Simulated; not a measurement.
# BH4+ (singlet): wave-function methods side by side at scale of all distances = 1.523, cc-pVDZ

Aim: climb from Hartree-Fock through coupled cluster and multireference methods for BH4+ (singlet) at one geometry and basis, and see what each rung misses.

Computed with an electronic-structure code, Gaussian basis. Level: cc-pVDZ, core rule «outside noble gas», up to 1 orbitals frozen.

The runs, in order: UHF; CCSD(T) on RHF; CCSD(T) on UHF; BCCD(T) on RHF; CISD; CCSDT(Q) on RHF; CCSDT(Q) on UHF; CASSCF and MRCISD+Q, 2 electrons in 2 orbitals; CASSCF and NEVPT2, 2 electrons in 2 orbitals; CASSCF and MRCISD+Q, 6 electrons in 8 orbitals; CASSCF and NEVPT2, 6 electrons in 8 orbitals; Full CI.

13 further runs of the same task are left out: 7 that didn't finish, 6 set aside as unsound or not needed.

**1. What is computed**

The geometry derives from a PBE0/def2-TZVP stationary point (not a proven minimum). All distances are scaled together.

5 atoms, charge 1, spin multiplicity 1.

Atoms are counted from 1 here; the program's logs count them from 0.

No contacts short enough for the rule that draws bonds.

Geometry (Å):

```
B     0.0000    0.0000    0.0000
H    -0.0237    1.3120    1.2943
H    -0.0325   -1.2945    1.3116
H     0.0325    1.2945   -1.3116
H     0.0237   -1.3120   -1.2943
```

In the tables R marks a restricted determinant and U an unrestricted one; 'valence' is the active space of 6 electrons in 8 orbitals; 'pair' is the active space of 2 electrons in 2 orbitals; energies count from the table's Hartree-Fock row.

**2. UHF**

in.yaml

```yaml
crystal:
  periodic: [false, false, false]
  atoms:
    - {symbol: B, position_ang: [0.000000, 0.000000, 0.000000]}
    - {symbol: H, position_ang: [-0.023733, 1.311952, 1.294296]}
    - {symbol: H, position_ang: [-0.032475, -1.294500, 1.311563]}
    - {symbol: H, position_ang: [0.032475, 1.294500, -1.311563]}
    - {symbol: H, position_ang: [0.023733, -1.311952, -1.294296]}
basis:
  gaussian: {orbitals: cc-pVDZ}
total_charge: 1
magnetization: {spin_polarized: true, initial_magnetization: 0}
hamiltonian: {xc: hf}
output: {orbitals: {seedname: orbitals}}
```

Launch:

```bash
dft run in.yaml --threads 1 --pin off --events-out ev --progress --plain --max-ram 2393MiB
```

Standard output:

```text
Functional definition: HF
  name "HF"
  cite "Fock, Z. Phys. 61, 126 (1930) doi:10.1007/BF01340294"
  parent pbe
  exchange = exact_x
  correlation = 0
309 factors; integrals over basis functions are off by at most 1.9e-3 eV
mean field evaluation 1: about -714.5143 eV, gradient 5.2e0 eV
mean field evaluation 2: about -714.5123 eV, gradient 5.2e0 eV
mean field evaluation 4: about -714.9788 eV, gradient 4.7e-1 eV
mean field evaluation 8: about -714.9820 eV, gradient 4.4e-5 eV
mean field evaluation 16: about -716.4042 eV, gradient 7.5e-3 eV
mean field evaluation 32: about -714.3817 eV, gradient 1.0e1 eV
mean field evaluation 64: about -715.9122 eV, gradient 1.6e-5 eV
mean field evaluation 96: about -710.1668 eV, gradient 5.1e0 eV
mean field -716.40402373 eV, -26.3273622761 hartree, gradient 3.5e-5 eV, S^2 1.403207; 7 other end points of the search recorded, 0 dependent functions left out
reference -716.40402373 eV, -26.3273622761 hartree; 4, 4 occupied and 30, 30 virtual orbitals, 309 factors
Total energy: -716.40402373 eV, -26.3273622761 hartree
```

Run time: 0.3 s. Hardware: 1 thread of Arm Neoverse V1, shared host.

From the report: ⟨S²⟩ of the determinant 1.403 (pure singlet: 0.00). The determinant is far from a pure spin state, so its energy mixes those of several spin states (harmless only where they are near-degenerate, as at dissociation).

The unrestricted solution breaks the spin symmetry, so the restricted determinant is unstable here.

**3. CCSD(T) on RHF**

in.yaml, as its differences from that of step 2:

```diff
@@ -11,4 +11,3 @@
 total_charge: 1
-magnetization: {spin_polarized: true, initial_magnetization: 0}
-hamiltonian: {xc: hf}
-output: {orbitals: {seedname: orbitals}}
+magnetization: {spin_polarized: false}
+correlation: {method: ccsd_t, electrons: outside_noble_gas}
```

Same command.

Standard output, shortened:

```text
Functional definition: HF
  name "HF"
  cite "Fock, Z. Phys. 61, 126 (1930) doi:10.1007/BF01340294"
  parent pbe
[...]
309 factors; integrals over basis functions are off by at most 1.9e-3 eV
[...]
mean field -714.98202535 eV, -26.2751047993 hartree, gradient 4.5e-7 eV, S^2 0.000000; 0 other end points of the search recorded, 0 dependent functions left out; unrestricted orbitals would lower it
[...]
unrestricted determinant -716.40402373 eV, -26.3273622761 hartree, S^2 1.4032
1 core orbitals not correlated: weight in the atoms' cores, before any rotation towards them, 1.000 or more for the frozen orbitals, at most 0.000 for the correlated occupied ones
reference -714.98202535 eV, -26.2751047993 hartree; 3, 3 occupied and 30, 30 virtual orbitals, 309 factors
second order -3.57284506 eV of doubles, -0.00000000 eV of singles
cycle   1  -4.22039027 eV  change   -6.5e-1 eV  update   1.1e-1
[...]
cycle  11  -4.88561766 eV  change    2.4e-7 eV  update   6.0e-7
perturbative correction -0.24017577 eV, -0.0088262967 hartree
Total energy: -720.10781878 eV, -26.4634742336 hartree
```

Run time: 0.45 s. Hardware: 1 thread of Arm Neoverse V1, shared host.

From the report: correlation -5.1258 eV; T1 0.035; largest double amplitude 0.21.

**4. CCSD(T) on UHF**

in.yaml, as its differences from that of step 3:

```diff
@@ -11,3 +11,3 @@
 total_charge: 1
-magnetization: {spin_polarized: false}
+magnetization: {spin_polarized: true, initial_magnetization: 0}
 correlation: {method: ccsd_t, electrons: outside_noble_gas}
```

The command is unchanged.

Standard output, shortened:

```text
Functional definition: HF
  name "HF"
  cite "Fock, Z. Phys. 61, 126 (1930) doi:10.1007/BF01340294"
  parent pbe
[...]
309 factors; integrals over basis functions are off by at most 1.9e-3 eV
[...]
mean field -716.40402373 eV, -26.3273622761 hartree, gradient 1.8e-6 eV, S^2 1.403205; 11 other end points of the search recorded, 0 dependent functions left out
determinant -716.40402373 eV, -26.3273622761 hartree, with singles and doubles -719.55604139 eV, -26.4431967886 hartree
determinant -713.13998890 eV, -26.2074112085 hartree, with singles and doubles -715.60427079 eV, -26.2979718975 hartree
determinant -715.91219698 eV, -26.3092879762 hartree, with singles and doubles -719.64474163 eV, -26.4464564622 hartree
determinant -714.98202535 eV, -26.2751047993 hartree, with singles and doubles -719.86886263 eV, -26.4546927570 hartree
1 core orbitals not correlated: weight in the atoms' cores, before any rotation towards them, 1.000 or more for the frozen orbitals, at most 0.000 for the correlated occupied ones
reference -716.40402373 eV, -26.3273622761 hartree; 3, 3 occupied and 30, 30 virtual orbitals, 309 factors
second order -1.63558612 eV of doubles, -0.00000000 eV of singles
cycle   1  -3.14978489 eV  change   -1.6e-1 eV  update   3.0e-2
[...]
cycle  13  -3.29450783 eV  change   -2.7e-7 eV  update   2.7e-6
perturbative correction -0.22842181 eV, -0.0083943465 hartree
WARN: the results are in doubt because among natural orbitals full CI differs from the method by -0.242 eV
Total energy: -719.92695337 eV, -26.4568275523 hartree
In doubt: among natural orbitals full CI differs from the method by -0.242 eV
```

Run time: 1 s. Hardware: 1 thread of Arm Neoverse V1, shared host.

From the report: ⟨S²⟩ of the determinant 1.403 (pure singlet: 0.00); correlation -3.5229 eV; T1 0.144; largest double amplitude 0.21. The determinant is far from a pure spin state, so its energy mixes those of several spin states (harmless only where they are near-degenerate, as at dissociation). The program marks this result as in doubt; its last lines say why.

**5. BCCD(T) on RHF**

in.yaml, as its differences from that of step 4:

```diff
@@ -11,3 +11,3 @@
 total_charge: 1
-magnetization: {spin_polarized: true, initial_magnetization: 0}
-correlation: {method: ccsd_t, electrons: outside_noble_gas}
+magnetization: {spin_polarized: false}
+correlation: {method: bccd_t, electrons: outside_noble_gas}
```

The command is unchanged.

Standard output, shortened:

```text
Functional definition: HF
  name "HF"
  cite "Fock, Z. Phys. 61, 126 (1930) doi:10.1007/BF01340294"
  parent pbe
[...]
309 factors; integrals over basis functions are off by at most 1.9e-3 eV
[...]
mean field -714.98202535 eV, -26.2751047993 hartree, gradient 4.5e-7 eV, S^2 0.000000; 0 other end points of the search recorded, 0 dependent functions left out; unrestricted orbitals would lower it
[...]
unrestricted determinant -716.40402373 eV, -26.3273622761 hartree, S^2 1.4032
1 core orbitals not correlated: weight in the atoms' cores, before any rotation towards them, 1.000 or more for the frozen orbitals, at most 0.000 for the correlated occupied ones
reference -714.98202535 eV, -26.2751047993 hartree; 3, 3 occupied and 30, 30 virtual orbitals, 309 factors
second order -3.57284506 eV of doubles, -0.00000000 eV of singles
cycle   1  -4.25183277 eV  change   -6.8e-1 eV  update   1.1e-1
[...]
cycle  11  -4.89385460 eV  change   -4.8e-7 eV  update   7.3e-7
perturbative correction -0.22904210 eV, -0.0084171418 hartree
Total energy: -720.10492205 eV, -26.4633677806 hartree
```

Run time: 0.6 s. Hardware: 1 thread of Arm Neoverse V1, shared host.

From the report: correlation -5.1229 eV; largest double amplitude 0.21.

**6. CISD**

in.yaml, as its differences from that of step 5:

```diff
@@ -11,3 +11,2 @@
 total_charge: 1
-magnetization: {spin_polarized: false}
-correlation: {method: bccd_t, electrons: outside_noble_gas}
+correlation: {active_space: {ras: {orbitals: [3, 0, 30], electrons: 6, max_holes: 2, max_particles: 2}, fixed_orbitals: true}}
```

Launched as before.

Standard output:

```text
Functional definition: HF
  name "HF"
  cite "Fock, Z. Phys. 61, 126 (1930) doi:10.1007/BF01340294"
  parent pbe
  exchange = exact_x
  correlation = 0
309 factors; integrals over basis functions are off by at most 1.9e-3 eV
mean field evaluation 1: about -714.5143 eV, gradient 7.3e0 eV
mean field evaluation 2: about -714.5123 eV, gradient 7.3e0 eV
mean field evaluation 4: about -714.9788 eV, gradient 6.7e-1 eV
mean field evaluation 8: about -714.9820 eV, gradient 4.9e-5 eV
mean field -714.98202535 eV, -26.2751047993 hartree, gradient 4.5e-7 eV, S^2 0.000000; 0 other end points of the search recorded, 0 dependent functions left out
reference -714.98202535 eV, -26.2751047993 hartree; 4, 4 occupied and 30, 30 virtual orbitals, 309 factors
state -719.40197844 eV, -26.4375350795 hartree
Total energy: -719.40197844 eV, -26.4375350795 hartree
```

Run time: 0.81 s. Hardware: 1 thread of Arm Neoverse V1, shared host.

From the report: 1,683 determinants.

**7. CCSDT(Q) on RHF**

in.yaml, as its differences from that of step 6:

```diff
@@ -11,2 +11,3 @@
 total_charge: 1
-correlation: {active_space: {ras: {orbitals: [3, 0, 30], electrons: 6, max_holes: 2, max_particles: 2}, fixed_orbitals: true}}
+magnetization: {spin_polarized: false}
+correlation: {method: ccsdt_q, electrons: outside_noble_gas}
```

Launched as before.

Standard output, shortened:

```text
Functional definition: HF
  name "HF"
  cite "Fock, Z. Phys. 61, 126 (1930) doi:10.1007/BF01340294"
  parent pbe
[...]
626 factors; integrals over basis functions are off by at most 1.8e-7 eV
[...]
mean field -714.98202572 eV, -26.2751048129 hartree, gradient 4.5e-7 eV, S^2 0.000000; 0 other end points of the search recorded, 0 dependent functions left out; unrestricted orbitals would lower it
[...]
unrestricted determinant -716.40403404 eV, -26.3273626548 hartree, S^2 1.4032
1 core orbitals not correlated: weight in the atoms' cores, before any rotation towards them, 1.000 or more for the frozen orbitals, at most 0.000 for the correlated occupied ones
reference -714.98202572 eV, -26.2751048129 hartree; 3, 3 occupied and 30, 30 virtual orbitals, 626 factors
second order -3.57290222 eV of doubles, -0.00000000 eV of singles
cycle   1  -4.22039846 eV  change   -6.5e-1 eV  update   1.2e-1
[...]
cycle  15  -5.16467090 eV  change   -2.5e-8 eV  update   1.7e-7
perturbative correction -0.01744182 eV, -0.0006409752 hartree
Total energy: -720.16413844 eV, -26.4655439429 hartree
```

Run time: 1.3 s. Hardware: 1 thread of Arm Neoverse V1, shared host.

From the report: correlation -5.1821 eV; T1 0.038; largest double amplitude 0.24.

**8. CCSDT(Q) on UHF**

in.yaml, as its differences from that of step 7:

```diff
@@ -11,3 +11,3 @@
 total_charge: 1
-magnetization: {spin_polarized: false}
+magnetization: {spin_polarized: true, initial_magnetization: 0}
 correlation: {method: ccsdt_q, electrons: outside_noble_gas}
```

Same command.

Standard output, shortened:

```text
Functional definition: HF
  name "HF"
  cite "Fock, Z. Phys. 61, 126 (1930) doi:10.1007/BF01340294"
  parent pbe
[...]
626 factors; integrals over basis functions are off by at most 1.8e-7 eV
[...]
mean field -716.40403404 eV, -26.3273626549 hartree, gradient 1.7e-6 eV, S^2 1.403210; 11 other end points of the search recorded, 0 dependent functions left out
determinant -716.40403404 eV, -26.3273626549 hartree, with singles and doubles -719.55606636 eV, -26.4431977061 hartree
determinant -713.13999083 eV, -26.2074112794 hartree, with singles and doubles -715.60427643 eV, -26.2979721049 hartree
determinant -715.91220087 eV, -26.3092881192 hartree, with singles and doubles -719.64477335 eV, -26.4464576280 hartree
determinant -714.98202572 eV, -26.2751048129 hartree, with singles and doubles -719.86887481 eV, -26.4546932047 hartree
1 core orbitals not correlated: weight in the atoms' cores, before any rotation towards them, 1.000 or more for the frozen orbitals, at most 0.000 for the correlated occupied ones
reference -716.40403404 eV, -26.3273626549 hartree; 3, 3 occupied and 30, 30 virtual orbitals, 626 factors
second order -1.63560475 eV of doubles, -0.00000000 eV of singles
cycle   1  -2.08032659 eV  change   -4.4e-1 eV  update   9.5e-2
[...]
cycle  26  -3.71368904 eV  change    2.9e-7 eV  update   1.7e-7
perturbative correction -0.03816825 eV, -0.0014026574 hartree
Total energy: -720.15589133 eV, -26.4652408672 hartree
```

Wall time 6.5 s (1 thread of Arm Neoverse V1, shared host).

From the report: ⟨S²⟩ of the determinant 1.403 (pure singlet: 0.00); correlation -3.7519 eV; T1 0.183; largest double amplitude 0.30. The determinant is far from a pure spin state, so its energy mixes those of several spin states (harmless only where they are near-degenerate, as at dissociation).

[end of part 1 of 2]
